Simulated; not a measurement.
According to DFT-r²SCAN with PAW potentials, ZrB$_{2}$ in the hexagonal phase (P6/mmm; Zr on 1a, B on 2d) relaxes to a = 3.167 Å, c = 3.552 Å. Its formation energy from the elements is -1.07 eV/atom, with no fitted shifts.

Electronic character: metallic (no gap). Gap from r²SCAN with spin–orbit coupling: none (metallic).

An equation-of-state fit gives a bulk modulus of 242 GPa. The relaxed-ion elastic constants in GPa are C11 = 579, C12 = 53.5, C13 = 120, C33 = 442, C44 = 256. The elastic constants imply a Debye temperature near 941 K. The highest mode at Γ lies at 775 cm^-1. Bader charges are Zr +1.64, B -0.82 e.

Measured, for comparison: a (Å) 3.170 [room temperature; as given in Yanhui Zhang, Alessandro Lunghi, Stefano Sanvito, Acta Materialia (2020), arXiv:1911.03307] against 3.167; c (Å) 3.532 [room temperature; as given in Yanhui Zhang, Alessandro Lunghi, Stefano Sanvito, Acta Materialia (2020), arXiv:1911.03307] against 3.552; C11 (GPa) 568 [room temperature; as given in Yanhui Zhang, Alessandro Lunghi, Stefano Sanvito, Acta Materialia (2020), arXiv:1911.03307] against 579. The calculation is for a static lattice.

Symmetry was held in the r²SCAN relaxation. No spin polarisation was allowed. As this level gives no gap, shear constants depend on the k-mesh and smearing (Fermi–Dirac, 0.1 eV here). As this level gives no gap, phonon frequencies hold no LO–TO term and depend on the k-mesh and smearing (Fermi–Dirac, 0.1 eV here). The references are the lowest solids computed at this level, not always the standard phases. Scalar-relativistic: spin–orbit coupling is off unless named, which matters more the heavier the elements.

Potentials: the earlier of the program's two PAW sets. The files were generated under PBE; for other functionals the program regenerates the frozen cores, and for LDA and PBEsol the local potential too.
